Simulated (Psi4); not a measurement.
**NS (SMILES [N]=S), step by step**

Aim: a structure relaxation (UM06-2X/6-31G*), then vibrational wavenumbers, then a single-point energy (UMP2/cc-pVTZ) of NS. 

The calculation is run with Psi4 1.11.

**Measured values to compare with.**

NIST CCCBDB quotes, for the gas: dipole moment 1.81 D.

The results are compared with them further down.

## 1. The structure to begin with

The species is NS (2 atoms), meant as a doublet with charge 0. As SMILES, `[N]=S`. The shape is that of a GFN2-xTB optimisation. The run starts from this shape.

Bond lengths: N1–S2 1.463 Å.

## 2. A structure relaxation at UM06-2X/6-31G(d) (density fitting, Cartesian functions) (run 1)

ns.dat reads:

```
memory 1600 MB

molecule {
  0 2
  N      0.000000     0.000000     0.000000
  S      0.000000     0.000000     1.463180
  units angstrom
}

set basis 6-31G*
set reference uks
set geom_maxiter 60

E, wfn = optimize("m06-2x", return_wfn=True)
```

On the command line:

```console
$ psi4 -n 1 ns.dat ns.out
```

ns.out:

```text
Psi4 1.11 release

gradient() will perform analytic gradient computation.

   => Loading Basis Set <=

    Name: 6-31G*
    Role: ORBITAL
    Keyword: BASIS

         ---------------------------------------------------------
                                   SCF
                              UKS Reference
                        1 Threads,   1525 MiB Core
         ---------------------------------------------------------

  ==> Geometry <==

    Molecular point group: c2v
    Full point group: C_inf_v

    Geometry (in Angstrom), charge = 0, multiplicity = 2:

       Center              X                  Y                   Z               Mass
    ------------   -----------------  -----------------  -----------------  -----------------
         N            0.000000000000     0.000000000000    -1.017525772219    14.003074004430
         S            0.000000000000     0.000000000000     0.445654227781    31.972071174400

  Running in c2v symmetry.

  Rotational constants: A = ************  B =      0.80859  C =      0.80859 [cm^-1]
  Rotational constants: A = ************  B =  24241.00612  C =  24241.00612 [MHz]
  Nuclear repulsion =   40.506190349129973

  Charge       = 0
  Multiplicity = 2
  Electrons    = 23
  Nalpha       = 12
  Nbeta        = 11

  ==> Algorithm <==

  SCF Algorithm Type is DF.
  DIIS enabled.
  MOM disabled.
  Fractional occupation disabled.
  Guess Type is SAD.
  Energy threshold   = 1.00e-08
  Density threshold  = 1.00e-08
  Integral threshold = 1.00e-12

  ==> Primary Basis <==

  Basis Set: 6-31G*
    Blend: 6-31G*
    Number of shells: 14
    Number of basis functions: 34
    Number of Cartesian functions: 34
    Spherical Harmonics?: false
    Max angular momentum: 2

  ==> DFT Potential <==

   => LibXC <=

    Version 7.1.2

   => Composite Functional: M06-2X <=

    Deriv               =              1
    GGA                 =           TRUE
    Meta                =           TRUE

    Exchange Hybrid     =           TRUE
    MP2 Hybrid          =          FALSE

   => Exchange Functionals <=

    1.0000   XC_HYB_MGGA_X_M06_2X

   => Exact (HF) Exchange <=

    0.5400               HF

   => Correlation Functionals <=

    1.0000   XC_MGGA_C_M06_2X

   => LibXC Density Thresholds  <==

    XC_MGGA_C_M06_2X:  1.00E-12
    XC_HYB_MGGA_X_M06_2X:  1.00E-15

   => Molecular Quadrature <=

    Radial Scheme          =       TREUTLER
    Pruning Scheme         =           NONE
    Nuclear Scheme         =       TREUTLER

    Blocking Scheme        =         OCTREE
    BS radius alpha        =              1
    Pruning alpha          =              1
    Radial Points          =             75
    Spherical Points       =            302
    Total Points           =          42159
    Total Blocks           =            379
    Max Points             =            253
    Max Functions          =             34
    Weights Tolerance      =       1.00E-15

   => Loading Basis Set <=

    Name: (6-31G* AUX)
    Role: JKFIT
    Keyword: DF_BASIS_SCF

  ==> Integral Setup <==

  DFHelper Memory: AOs need 0.002 GiB; user supplied 1.022 GiB.
  SCF_SUBTYPE=INCORE selected. In-core MEM_DF algorithm will be used.
  Using in-core AOs.

  ==> MemDFJK: Density-Fitted J/K Matrices <==

    J tasked:                   Yes
    K tasked:                   Yes
    wK tasked:                   No
    Memory [MiB]:              1046
    Algorithm:                 Core
    Schwarz Cutoff:           1E-12
    Mask sparsity (%):       0.1730
    Fitting Condition:        1E-10

   => Auxiliary Basis Set <=

  Basis Set: (6-31G* AUX)
    Blend: CC-PVDZ-JKFIT
    Number of shells: 60
    Number of basis functions: 211
    Number of Cartesian functions: 211
    Spherical Harmonics?: false
    Max angular momentum: 3

  Cached 100.0% of DFT collocation blocks in 0.096 [GiB].

  Minimum eigenvalue in the overlap matrix is 1.4834039441E-02.
  Reciprocal condition number of the overlap matrix is 2.9974715280E-03.
    Using symmetric orthogonalization.

  ==> Pre-Iterations <==

  SCF Guess: Superposition of Atomic Densities via on-the-fly atomic UHF (no occupation information).

   -------------------------
    Irrep   Nso     Nmo
   -------------------------
     A1        18      18
     A2         2       2
     B1         7       7
     B2         7       7
   -------------------------
    Total      34      34
   -------------------------

  ==> Iterations <==

                           Total Energy        Delta E     RMS |[F,P]|

   @DF-UKS iter SAD:  -452.45135092293066   -4.52451e+02   0.00000e+00
   @DF-UKS iter   1:  -452.67989478927126   -2.28544e-01   2.28525e-02 ADIIS/DIIS
   @DF-UKS iter   2:  -452.47351880306775    2.06376e-01   3.77849e-02 ADIIS/DIIS
   @DF-UKS iter   3:  -452.79031900043873   -3.16800e-01   3.36798e-03 ADIIS/DIIS
   @DF-UKS iter   4:  -452.79243164485877   -2.11264e-03   8.02090e-04 ADIIS/DIIS
   @DF-UKS iter   5:  -452.79264025000055   -2.08605e-04   2.36686e-04 ADIIS/DIIS
   @DF-UKS iter   6:  -452.79269856902278   -5.83190e-05   8.82133e-05 DIIS
   @DF-UKS iter   7:  -452.79271777889613   -1.92099e-05   5.21500e-05 DIIS
   @DF-UKS iter   8:  -452.79272222151673   -4.44262e-06   1.64093e-05 DIIS
   @DF-UKS iter   9:  -452.79272297446005   -7.52943e-07   4.98822e-06 DIIS
   @DF-UKS iter  10:  -452.79272301852473   -4.40647e-08   1.23136e-06 DIIS
   @DF-UKS iter  11:  -452.79272302014766   -1.62294e-09   1.25895e-07 DIIS
   @DF-UKS iter  12:  -452.79272302015715   -9.49285e-12   2.46141e-08 DIIS
   @DF-UKS iter  13:  -452.79272302015733   -1.70530e-13   4.81798e-09 DIIS
  Energy and wave function converged.

  ==> Post-Iterations <==

[... 5 lines left out ...]
   @Spin Contamination Metric:   6.257013335E-03
[... 2 lines left out ...]
   @S   Expected:                5.000000000E-01
[... 45 lines left out ...]
  @DF-UKS Final Energy:  -452.79272302015733
[... 5 lines left out ...]
    Two-Electron Energy =                 225.9387172090462172
[... 2 lines left out ...]
    VV10 Nonlocal Energy =                  0.0000000000000000
[... 25 lines left out ...]
 Dipole Y            :          0.0000000            0.0000000            0.0000000
[... 105 lines left out ...]
	                                 ==> Convergence Check <==
[... 8 lines left out ...]
	  Convergence Criteria     1.00e-06 *    3.00e-04 *             o    1.20e-03 *             o~
[... 100 lines left out ...]
   @DF-UKS iter   1:  -452.79406102348293   -2.11940e-02   6.45869e-04 ADIIS/DIIS
[... 2 lines left out ...]
   @DF-UKS iter   4:  -452.79416210655728   -1.96659e-05   3.05998e-05 DIIS
[... 2 lines left out ...]
   @DF-UKS iter   7:  -452.79416409060104   -2.48022e-07   2.81083e-06 DIIS
[... 2 lines left out ...]
   @DF-UKS iter  10:  -452.79416410876229   -6.42899e-11   3.35472e-08 DIIS
[... 10 lines left out ...]
   @Spin Contamination Metric:   7.739006678E-03
[... 2 lines left out ...]
   @S   Expected:                5.000000000E-01
[... 9 lines left out ...]
  @DF-UKS Final Energy:  -452.79416410876297
[... 5 lines left out ...]
    Two-Electron Energy =                 225.2089240255591278
[... 2 lines left out ...]
    VV10 Nonlocal Energy =                  0.0000000000000000
[... 25 lines left out ...]
 Dipole Y            :          0.0000000            0.0000000            0.0000000
[... 74 lines left out ...]
	                                 ==> Convergence Check <==
[... 8 lines left out ...]
	  Convergence Criteria     1.00e-06 *    3.00e-04 *             o    1.20e-03 *             o
[... 82 lines left out ...]
   @DF-UKS iter   0:  -452.78820419773234   -4.52788e+02   1.26322e-03
[... 2 lines left out ...]
   @DF-UKS iter   3:  -452.79424820877517   -4.03884e-06   9.03620e-05 DIIS
[... 2 lines left out ...]
   @DF-UKS iter   6:  -452.79425007899391   -6.66903e-08   2.61066e-06 DIIS
[... 2 lines left out ...]
   @DF-UKS iter   9:  -452.79425010466332   -1.70417e-10   5.72235e-08 DIIS
[... 2 lines left out ...]
  Energy and wave function converged.
[... 10 lines left out ...]
   @S^2 Observed:                7.582658778E-01
[... 3 lines left out ...]
    Final Occupation by Irrep:
[... 11 lines left out ...]
    One-Electron Energy =                -701.9475035457016929
[... 2 lines left out ...]
    Empirical Dispersion Energy =           0.0000000000000000
[... 25 lines left out ...]
 Dipole X            :          0.0000000            0.0000000            0.0000000
[... 41 lines left out ...]
    Weights Tolerance      =       1.00E-15
[... 40 lines left out ...]
	   Step    Total Energy     Delta E     Max Force     RMS Force      Max Disp      RMS Disp
[... 67 lines left out ...]
   @DF-UKS iter   0:  -452.79364450499827   -4.52794e+02   1.26148e-04
[... 2 lines left out ...]
   @DF-UKS iter   3:  -452.79425125706695   -4.17299e-08   9.09785e-06 DIIS
[... 2 lines left out ...]
   @DF-UKS iter   6:  -452.79425127613325   -7.13840e-10   2.65844e-07 DIIS
[... 2 lines left out ...]
   @DF-UKS iter   9:  -452.79425127639973   -1.36424e-12   5.78939e-09 DIIS
[... 10 lines left out ...]
   @S^2 Expected:                7.500000000E-01
[... 2 lines left out ...]
   @S   Observed:                5.000000000E-01
[... 1 line left out ...]
    Orbital Energies [Eh]
    ---------------------

    Alpha Occupied:

       1A1   -89.993776     2A1   -14.844024     3A1    -8.340191
       1B2    -6.259038     4A1    -6.258317     1B1    -6.258234
       5A1    -1.053692     6A1    -0.687715     2B2    -0.483169
       7A1    -0.456881     2B1    -0.449307     3B2    -0.268564

    Alpha Virtual:

       3B1    -0.086445     8A1     0.095909     9A1     0.296408
       4B1     0.371707     4B2     0.371864    10A1     0.469457
      11A1     0.697177     5B2     0.724902     5B1     0.744371
      12A1     0.763497     1A2     0.767298     6B2     0.840026
       6B1     0.843462    13A1     1.089195    14A1     1.204734
      15A1     1.741658     2A2     1.752274     7B1     1.980790
       7B2     1.985475    16A1     2.532535    17A1     3.540106
      18A1     3.944806

    Beta Occupied:

       1A1   -89.991069     2A1   -14.833686     3A1    -8.339299
       1B1    -6.259130     4A1    -6.258018     1B2    -6.249305
       5A1    -1.022512     6A1    -0.651760     2B1    -0.434163
       7A1    -0.431985     2B2    -0.410398

    Beta Virtual:

       3B1    -0.064836     3B2    -0.039722     8A1     0.100813
       9A1     0.297604     4B1     0.367453     4B2     0.376419
      10A1     0.472909    11A1     0.701095     5B1     0.756160
[... 4 lines of this table left out ...]
      17A1     3.548436    18A1     3.962187

    Final Occupation by Irrep:
             A1    A2    B1    B2
    DOCC [     7,    0,    2,    2 ]
    SOCC [     0,    0,    0,    1 ]
    NA   [     7,    0,    2,    3 ]
    NB   [     7,    0,    2,    2 ]

  @DF-UKS Final Energy:  -452.79425127639973

   => Energetics <=

    Nuclear Repulsion Energy =             39.5454751543790124
    One-Electron Energy =                -701.9068559298798391
    Two-Electron Energy =                 224.9843583019484186
    DFT Exchange-Correlation Energy =     -15.4172288028473208
    Empirical Dispersion Energy =           0.0000000000000000
    VV10 Nonlocal Energy =                  0.0000000000000000
    Total Energy =                       -452.7942512763997343

  UHF NO Occupations:
  HONO-2 :    2 B2 1.9988652
  HONO-1 :    2 B1 1.9973576
  HONO-0 :    3 B2 1.0000000
  LUNO+0 :    3 B1 0.0026424
  LUNO+1 :    4 B2 0.0011348
  LUNO+2 :    8 A1 0.0002111
  LUNO+3 :    9 A1 0.0001135

Computation Completed

Properties will be evaluated at   0.000000,   0.000000,   0.000000 [a0]

Properties computed using the SCF density matrix

 Multipole Moments:

 ------------------------------------------------------------------------------------
     Multipole            Electronic (a.u.)      Nuclear  (a.u.)        Total (a.u.)
 ------------------------------------------------------------------------------------

 L = 1.  Multiply by 2.5417464519 to convert [e a0] to [Debye]
 Dipole X            :          0.0000000            0.0000000            0.0000000
 Dipole Y            :          0.0000000            0.0000000            0.0000000
 Dipole Z            :          0.6762964            0.0150733            0.6913697
 Magnitude           :                                                    0.6913697

 ------------------------------------------------------------------------------------

	total time  =          1 seconds =       0.02 minutes

         ------------------------------------------------------------
                                   SCF GRAD
         ------------------------------------------------------------

  ==> Geometry <==

    Molecular point group: c2v
    Full point group: C_inf_v

    Geometry (in Angstrom), charge = 0, multiplicity = 2:

       Center              X                  Y                   Z               Mass
    ------------   -----------------  -----------------  -----------------  -----------------
         N            0.000000000000     0.000000000000    -1.042245476979    14.003074004430
         S            0.000000000000     0.000000000000     0.456480922531    31.972071174400

  Nuclear repulsion =   39.545475154379012

   => Molecular Quadrature <=

    Radial Scheme          =       TREUTLER
    Pruning Scheme         =           NONE
    Nuclear Scheme         =       TREUTLER

    Blocking Scheme        =         OCTREE
    BS radius alpha        =              1
    Pruning alpha          =              1
    Radial Points          =             75
    Spherical Points       =            302
    Total Points           =          42159
    Total Blocks           =            378
    Max Points             =            253
    Max Functions          =             34
    Weights Tolerance      =       1.00E-15

  -Total Gradient:
     Atom            X                  Y                   Z
    ------   -----------------  -----------------  -----------------
       1        0.000000000000     0.000000000000     0.000401461226
       2        0.000000000000     0.000000000000     0.000196254165

	total time  =          0 seconds =       0.00 minutes

    			-----------------------------------------

    			 OPTKING 3.0: for geometry optimizations

    			        with contributions from

    			-----------------------------------------

	                            ===> Fragment 1 <==

	 Z (Atomic Numbers)          Masses                          Geom
	       7.000000            14.003074          0.00000000  0.00000000 -1.96955851
	      16.000000            31.972071          0.00000000  0.00000000  0.86262393

	 - Coordinate -           - BOHR/RAD -       - ANG/DEG -
	 R(1,2)           =         2.832182           1.498726

	        --- Internal Coordinate Step in ANG or DEG, aJ/ANG or AJ/DEG ---
	-------------------------------------------------------------------------------
	           Coordinate      Previous         Force          Change          New
	           ----------      --------        ------          ------        ------
	               R(1,2)       1.49873        0.00085        0.00008       1.49881
	-------------------------------------------------------------------------------

	                                 ==> Convergence Check <==

	Measures of convergence in internal coordinates in au.

	Criteria marked as inactive (o), active & met (*), and active & unmet ( ).

	----------------------------------------------------------------------------------------------
	   Step    Total Energy     Delta E     Max Force     RMS Force      Max Disp      RMS Disp
	----------------------------------------------------------------------------------------------
	  Convergence Criteria     1.00e-06 *    3.00e-04 *             o    1.20e-03 *             o
	----------------------------------------------------------------------------------------------
	     4    -452.79425128   -1.17e-06      1.03e-04 *    1.03e-04 o    1.49e-04 *    1.49e-04 o  ~
	----------------------------------------------------------------------------------------------

Next Geometry in Ang
	Fragment 1 (Ang)

	    N   0.0000000000   0.0000000000  -1.0422849950
	    S   0.0000000000   0.0000000000   0.4565204406

    Final optimized geometry and variables:
    Molecular point group: c2v
    Full point group: C_inf_v

    Geometry (in Angstrom), charge = 0, multiplicity = 2:

    N            0.000000000000     0.000000000000    -1.042245476979
    S            0.000000000000     0.000000000000     0.456480922531

    Psi4 run time: 0:00:06.66

[set-up sections that repeat, and orbital energies of the middle runs, are left out above]
```

On the terminal:

```text
Optimizer: Optimization complete!
```

Wall time 7.5 s (1 thread of AMD EPYC 9R45 (Zen 5), shared host); peak memory 0.33 GiB.

Steps, from the record of the run:

| step | energy from the first frame kept (eV) | largest force (eV/Å) |
| --- | --- | --- |
| 0 | 0.0000 | 2.4046 |
| 1 | -0.0392 | 0.5483 |
| 2 | -0.0416 | 0.0677 |
| 3 | -0.0416 | 0.0206 |

After the run. Bond lengths: N1–S2 1.499 Å.

(Part 1 of 2 ends here.)
